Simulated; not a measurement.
With PBEsol (plane waves, PAW), MgCO3 in the trigonal phase (R-3c; Mg on 6b, C on 6a, O on 18e) relaxes to a = 4.649 Å, c = 14.930 Å. Mg has 6 nearest neighbours from 2.10 Å (octahedral); C has 3 nearest neighbours from 1.29 Å (trigonal planar). Against the elements it lies at -2079 meV/atom, with no fitted shifts.

It is gapped at this level: 5.02 eV (indirect). The screened hybrid HSE06 puts the gap at 7.14 eV. Electrons at the band edge weigh 1.1, 1.1, 1.3 mₑ (principal values).

An equation-of-state fit gives a bulk modulus of 107 GPa. The relaxed-ion elastic constants in GPa are C11 = 252, C12 = 74.8, C13 = 59.0, C14 = 19.7, C33 = 147, C44 = 54.5. The elastic constants imply a Debye temperature near 735 K. Perturbation theory gives ε∞ = 3.03 (xx = yy), 2.40 (zz). Born charges are Mg +2.23, C +2.20, O -1.48 e. Bader charges are Mg +1.75, C +2.24, O -1.33 e.

Measured, for comparison: ΔH_f (eV/atom) -2.30 [room temperature; 298 K; as given in Tim J B Holland, Eleanor C R Green, Roger Powell, Journal of Petrology (2018), doi:10.1093/petrology/egy048] against -2.08. The calculation is for a static lattice.

The workflow started from a Materials Project entry (that database holds measured and hypothetical structures alike); the Crystallography Open Database files this formula in space group No. 167, but the cells were not matched. Its standing as an ambient phase is unchecked. The PBEsol relaxation kept the symmetry of its start; its stability against distortions is not shown here. The references are the lowest solids computed at this level, not always the standard phases (solids in place of the gases).

Potentials: the later of the program's two PAW sets.
